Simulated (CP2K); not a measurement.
**PBE0/TZV2P-MOLOPT-PBE0-GTH (core potential) run of C3H5Cl (SMILES C/C=C/Cl)**

Aim: the energy change on altering one bond length of C3H5Cl at PBE0/TZV2P-MOLOPT-PBE0-GTH (core potential), from 2 runs. 

The calculation is run with CP2K 2026.2.

3 further runs of the same task are left out: 2 that didn't finish, 1 set aside as unsound or not needed.

**Experimental background.**

NIST CCCBDB quotes, for the gas: dipole moment 1.97 D.

The results are compared with them further down.

## Step 1: The system as given

The species is C3H5Cl (9 atoms), meant as a singlet with charge 0. SMILES: `C/C=C/Cl`. The coordinates come from a PBE0-D4/def2-TZVP relaxation.

Bond lengths: C1–C2 1.489 Å, C2–C3 1.323 Å, C3–Cl4 1.723 Å, C1–H5 1.094 Å, C1–H6 1.091 Å, C1–H7 1.094 Å, C2–H8 1.086 Å, C3–H9 1.083 Å. Some angles: C1–C2–C3 123.3°, C2–C3–Cl4 123.4°, C1–C2–H8 117.8°, C3–C2–H8 118.8°, C2–C1–H5 110.9°, C2–C1–H6 111.7°, C2–C1–H7 110.9°, C2–C3–H9 123.5°, Cl4–C3–H9 113.2°, H5–C1–H6 108.2°.

## Step 2: A single-point energy at PBE0/TZV2P-MOLOPT-PBE0-GTH (core potential)

gas.inp

```
&GLOBAL
 PROJECT gas
 RUN_TYPE ENERGY
 PRINT_LEVEL MEDIUM
&END GLOBAL

&FORCE_EVAL
 METHOD Quickstep
 &DFT
  BASIS_SET_FILE_NAME BASIS_MOLOPT_UZH
  BASIS_SET_FILE_NAME BASIS_ADMM_UZH
  POTENTIAL_FILE_NAME POTENTIAL_UZH
  CHARGE 0
  MULTIPLICITY 1
  &QS
   METHOD GPW
   EPS_DEFAULT 1.0E-10
  &END QS
  &MGRID
   CUTOFF 400
   REL_CUTOFF 50
   NGRIDS 4
  &END MGRID
  &POISSON
   PERIODIC NONE
   POISSON_SOLVER MULTIPOLE
  &END POISSON
  &SCF
   SCF_GUESS ATOMIC
   EPS_SCF 1.0E-06
   MAX_SCF 30
   &OT ON
    MINIMIZER DIIS
    PRECONDITIONER FULL_ALL
   &END OT
   &OUTER_SCF
    EPS_SCF 1.0E-06
    MAX_SCF 10
   &END OUTER_SCF
  &END SCF
  &XC
   &XC_FUNCTIONAL
    &PBE
     SCALE_X 0.75
     SCALE_C 1.0
    &END PBE
   &END XC_FUNCTIONAL
   &HF
    FRACTION 0.25
    &SCREENING
     EPS_SCHWARZ 1.0E-09
     SCREEN_ON_INITIAL_P F
    &END SCREENING
    &INTERACTION_POTENTIAL
     POTENTIAL_TYPE COULOMB
    &END INTERACTION_POTENTIAL
    &MEMORY
     MAX_MEMORY 1050
    &END MEMORY
   &END HF
  &END XC
  &AUXILIARY_DENSITY_MATRIX_METHOD
   ADMM_TYPE ADMMS
   EXCH_CORRECTION_FUNC PBEX
  &END AUXILIARY_DENSITY_MATRIX_METHOD
  &PRINT
   &MOMENTS
    PERIODIC F
    REFERENCE COM
    MAX_MOMENT 1
   &END MOMENTS
   &MO_CUBES
    NLUMO 5
    NHOMO -1
    WRITE_CUBE F
   &END MO_CUBES
   &HIRSHFELD OFF
   &END HIRSHFELD
  &END PRINT
 &END DFT
 &SUBSYS
  &CELL
   ABC [angstrom] 8.7 11.3 10
   PERIODIC NONE
  &END CELL
  &COORD
   UNIT bohr
   C      0.3288690     2.0441545    -0.9103945
   C      0.1503466    -0.7458371    -0.5880639
   C     -0.5134386    -1.8410279     1.5583815
   Cl    -0.7197589    -5.0691336     1.9335489
   H     -0.9438804     2.6959211    -2.4040907
   H     -0.1521041     3.0443677     0.8279457
   H      2.2408372     2.6003387    -1.4679582
   H      0.5913520    -1.9273695    -2.2079182
   H     -0.9822418    -0.8013951     3.2585114
  &END COORD
  &TOPOLOGY
   &CENTER_COORDINATES
   &END CENTER_COORDINATES
  &END TOPOLOGY
  &KIND C
   BASIS_SET ORB TZV2P-MOLOPT-PBE0-GTH-q4
   BASIS_SET AUX_FIT admm-tzp-q4
   POTENTIAL GTH-PBE0-q4
  &END KIND
  &KIND Cl
   BASIS_SET ORB TZV2P-MOLOPT-PBE0-GTH-q7
   BASIS_SET AUX_FIT admm-tzp-q7
   POTENTIAL GTH-PBE0-q7
  &END KIND
  &KIND H
   BASIS_SET ORB TZV2P-MOLOPT-PBE0-GTH-q1
   BASIS_SET AUX_FIT admm-tzp-q1
   POTENTIAL GTH-PBE0-q1
  &END KIND
 &END SUBSYS
&END FORCE_EVAL
```

Launch:

```console
$ OMP_NUM_THREADS=1 cp2k.psmp -i gas.inp > gas.out 2>&1
```

What it wrote:

```text
CP2K| version string:                                       CP2K version 2026.2
[...]
 GLOBAL| Method name                                                        CP2K
[...]
 GLOBAL| Run type                                                         ENERGY
[...]
 DFT| Spin restricted Kohn-Sham (RKS) calculation                            RKS
 DFT| Multiplicity                                                             1
[...]
 DFT| Charge                                                                   0
[...]
 FUNCTIONAL| PBE:
 QS| Method:                                                                 GPW
[...]
 QS| Density cutoff [a.u.]:                                                200.0
[...]
 QS| Relative density cutoff [a.u.]:                                        25.0
[...]
                             - Atoms:                                          9
[...]
                             - Spherical basis functions:                    186
[...]
 Number of electrons:                                                         24
[...]
     1 OT DIIS     0.15E+00    2.8     0.13771632       -31.9496081014 -3.19E+01
[...]
    23 OT DIIS     0.15E+00    1.8     0.00000094       -35.0273995571 -2.00E-10
  *** SCF run converged in    23 steps ***
[...]
  Overlap energy of the core charge distribution:               0.00000312662626
  Self energy of the core charge distribution:                -80.31210137550984
  Core Hamiltonian energy:                                     22.65982416624872
  Hartree energy:                                              32.55104229622941
  Exchange-correlation energy:                                 -7.65204288662212
  Hartree-Fock Exchange energy:                                -2.27412488405009
  Total energy:                                               -35.02739955707766
[...]
                     Mulliken Population Analysis
 #  Atom  Element  Kind  Atomic population                           Net charge
       1     C        1          4.156489                             -0.156489
       2     C        1          4.008432                             -0.008432
       3     C        1          3.912132                              0.087868
       4     Cl       2          7.254189                             -0.254189
       5     H        3          0.936458                              0.063542
       6     H        3          0.943915                              0.056085
       7     H        3          0.935948                              0.064052
       8     H        3          0.929113                              0.070887
       9     H        3          0.923324                              0.076676
 # Total charge                             24.000000                  0.000000
[...]
  Dipole moment [Debye]
    X=  0.2233183E+00 Y=  0.1855044E+01 Z= -0.5582795E+00  Total=      1.9500599
[...]
 HOMO - LUMO gap [eV] :    7.197151
 ENERGY| Total FORCE_EVAL ( QS ) energy [hartree]            -35.027399557077665
[...]
```

Run time: 44 s. Hardware: 1 thread of Intel Xeon 6975P-C (Granite Rapids), shared host; peak memory 0.96 GiB.

## Step 3: The distorted shape

run.inp

```
&FORCE_EVAL
  METHOD Quickstep
  &DFT
    BASIS_SET_FILE_NAME BASIS_MOLOPT_UZH
    BASIS_SET_FILE_NAME BASIS_ADMM_UZH
    POTENTIAL_FILE_NAME POTENTIAL_UZH
    &QS
      METHOD GPW
      EPS_DEFAULT 1.0E-10
    &END
    &MGRID
      CUTOFF 400
      REL_CUTOFF 50
      NGRIDS 4
    &END
    &POISSON
      PERIODIC NONE
      POISSON_SOLVER MULTIPOLE
    &END
    &SCF
      SCF_GUESS ATOMIC
      EPS_SCF 1.0E-06
      MAX_SCF 40
      &OT
        MINIMIZER DIIS
        PRECONDITIONER FULL_ALL
      &END
      &OUTER_SCF
        EPS_SCF 1.0E-06
        MAX_SCF 10
      &END
    &END
    &XC
      &XC_FUNCTIONAL
        &PBE
          SCALE_X 0.75
          SCALE_C 1.0
        &END
      &END
      &HF
        FRACTION 0.25
        &SCREENING
          EPS_SCHWARZ 1.0E-09
        &END
        &MEMORY
          MAX_MEMORY 1050
        &END
      &END
    &END
    &AUXILIARY_DENSITY_MATRIX_METHOD
      ADMM_TYPE ADMMS
      EXCH_CORRECTION_FUNC PBEX
    &END
    &PRINT
      &MOMENTS
        PERIODIC F
        REFERENCE COM
        MAX_MOMENT 1
      &END
      &MO_CUBES
        NLUMO 3
        NHOMO -1
        WRITE_CUBE F
      &END
      &HIRSHFELD OFF
      &END
    &END
  &END
  &SUBSYS
    &CELL
      ABC 9.1 12 11.4
      PERIODIC NONE
    &END
    &COORD
      C      4.601770     7.965171     4.310678
      C      4.507300     6.488771     4.481248
      C      3.734539     5.213779     6.980082
      Cl     3.625359     3.505539     7.178612
      H      3.928260     8.310071     3.520248
      H      4.347250     8.494461     5.230568
      H      5.613540     8.259491     4.015628
      H      4.740670     5.863531     3.624058
      H      3.486459     5.763929     7.879752
    &END
    &KIND C
      BASIS_SET ORB TZV2P-MOLOPT-PBE0-GTH-q4
      BASIS_SET AUX_FIT admm-tzp-q4
      POTENTIAL GTH-PBE0-q4
    &END
    &KIND Cl
      BASIS_SET ORB TZV2P-MOLOPT-PBE0-GTH-q7
      BASIS_SET AUX_FIT admm-tzp-q7
      POTENTIAL GTH-PBE0-q7
    &END
    &KIND H
      BASIS_SET ORB TZV2P-MOLOPT-PBE0-GTH-q1
      BASIS_SET AUX_FIT admm-tzp-q1
      POTENTIAL GTH-PBE0-q1
    &END
  &END
&END

&GLOBAL
  PROJECT_NAME run
  RUN_TYPE ENERGY
  PRINT_LEVEL MEDIUM
&END
```

Launch:

```console
$ OMP_NUM_THREADS=1 cp2k.psmp -i run.inp > run.out 2>&1
```

What it wrote:

```text
CP2K| version string:                                       CP2K version 2026.2
[...]
 GLOBAL| Method name                                                        CP2K
[...]
 GLOBAL| Run type                                                         ENERGY
[...]
 DFT| Spin restricted Kohn-Sham (RKS) calculation                            RKS
 DFT| Multiplicity                                                             1
[...]
 DFT| Charge                                                                   0
[...]
 FUNCTIONAL| PBE:
 QS| Method:                                                                 GPW
[...]
 QS| Density cutoff [a.u.]:                                                200.0
[...]
 QS| Relative density cutoff [a.u.]:                                        25.0
[...]
                             - Atoms:                                          9
[...]
                             - Spherical basis functions:                    186
[...]
 Number of electrons:                                                         24
[...]
     1 OT DIIS     0.15E+00    3.6     0.10423094       -32.3092378275 -3.23E+01
[...]
     6 OT DIIS     0.15E+00    2.3     0.00000057       -34.7111948961 -1.13E-09
  *** SCF run converged in     6 steps ***
[...]
  Overlap energy of the core charge distribution:               0.00000182215179
  Self energy of the core charge distribution:                -80.31210137550984
  Core Hamiltonian energy:                                     22.18361807566955
  Hartree energy:                                              33.11808237454002
  Exchange-correlation energy:                                 -7.47386882288419
  Hartree-Fock Exchange energy:                                -2.22692697011591
  Total energy:                                               -34.71119489614858
[...]
                     Mulliken Population Analysis
 #  Atom  Element  Kind  Atomic population                           Net charge
       1     C        1          4.149857                             -0.149857
       2     C        1          4.124065                             -0.124065
       3     C        1          4.007196                             -0.007196
       4     Cl       2          7.107238                             -0.107238
       5     H        3          0.929869                              0.070131
       6     H        3          0.937199                              0.062801
       7     H        3          0.930166                              0.069834
       8     H        3          0.927871                              0.072129
       9     H        3          0.886539                              0.113461
 # Total charge                             24.000000                 -0.000000
[...]
  Dipole moment [Debye]
    X=  0.1611768E+00 Y=  0.1472357E+01 Z= -0.4088180E+00  Total=      1.5365372
[...]
 HOMO - LUMO gap [eV] :    1.840468
 ENERGY| Total FORCE_EVAL ( QS ) energy [hartree]            -34.711194896148584
[...]
```

Run time: 2.1 min. Hardware: 1 thread of Intel Xeon 6975P-C (Granite Rapids), shared host; peak memory 1.3 GiB.

## Step 4: Summary of results

Level: PBE0/TZV2P-MOLOPT-PBE0-GTH (core potential).

```
                                                         quantity         value
                                        first shape: total energy  -35.02740 Eh
                                       first shape: dipole moment        1.95 D
                                         first shape: HOMO energy      -7.08 eV
                                         first shape: LUMO energy       0.12 eV
                                       first shape: HOMO–LUMO gap       7.20 eV
                                    distorted shape: total energy  -34.71119 Eh
                                   distorted shape: dipole moment        1.54 D
                                     distorted shape: HOMO energy      -4.56 eV
                                     distorted shape: LUMO energy      -2.72 eV
                                   distorted shape: HOMO–LUMO gap       1.84 eV
energy change with the C2–C3 bond stretched from 1.323 to 2.910 Å      8.604 eV
```

What this shows: One bond (distorted shape) is far stretched, which a spin-restricted single reference describes badly; a broken-symmetry solution may lie lower. With the C2–C3 bond stretched from 1.323 to 2.910 Å the energy rises by 8.60 eV (198 kcal/mol). A restricted reference can't describe the breaking bond well at this length. Experiment gives 1.97 D for the dipole moment (NIST CCCBDB), so the computed value is 0.02 D (1.0 %) too low.
